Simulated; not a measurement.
In DFT-r²SCAN with PAW potentials, TiPbO₃ in the cubic perovskite structure (Pm-3m) relaxes to a = 3.936 Å. Ti has 6 nearest neighbours from 1.97 Å (octahedral); Pb has 12 nearest neighbours from 2.78 Å (cuboctahedral). Its formation energy from the elements is -2.48 eV/atom, with no fitted shifts.

The Kohn–Sham gap is 1.93 eV (smallest direct gap 1.93 eV). The valence maximum lies at X and the conduction minimum at Γ. HSE06 on the same cell gives 2.73 eV. Gap from r²SCAN with spin–orbit coupling: 1.89 eV. The hole mass is 0.25, 0.76, 0.76 mₑ (principal values).

An equation-of-state fit gives a bulk modulus of 193 GPa. The relaxed-ion elastic constants in GPa are C11 = 320, C12 = 129, C44 = 108. The elastic constants imply a Debye temperature near 509 K. Perturbation theory gives ε∞ = 7.58. Born charges are Ti +7.09, Pb +3.87, O -3.65 e. The phonon dispersion is unstable, down to 173i cm⁻¹. Without the LO–TO term the highest mode at Γ lies at 14.54 THz. Bader charges are Ti +2.34, Pb +1.45, O -1.27 e.

Measured, for comparison: a (Å) 3.930 [0 K or low temperature; 0 K; as given in D. I. Bilc, R. Orlando, R. Shaltaf et al., Physical Review B (2008), arXiv:0805.0753] against 3.936. The calculation is for a static lattice.

This is a known high-temperature phase of the composition, computed here at zero pressure and temperature. The r²SCAN relaxation kept the symmetry of its start. No spin polarisation was allowed. The references are the lowest solids computed at this level, not always the standard phases (solids in place of the gases). Spin–orbit coupling is left out wherever it is not named.

Potentials: the earlier of the program's two PAW sets. The files were generated under PBE; for other functionals the program regenerates the frozen cores, and for LDA and PBEsol the local potential too.
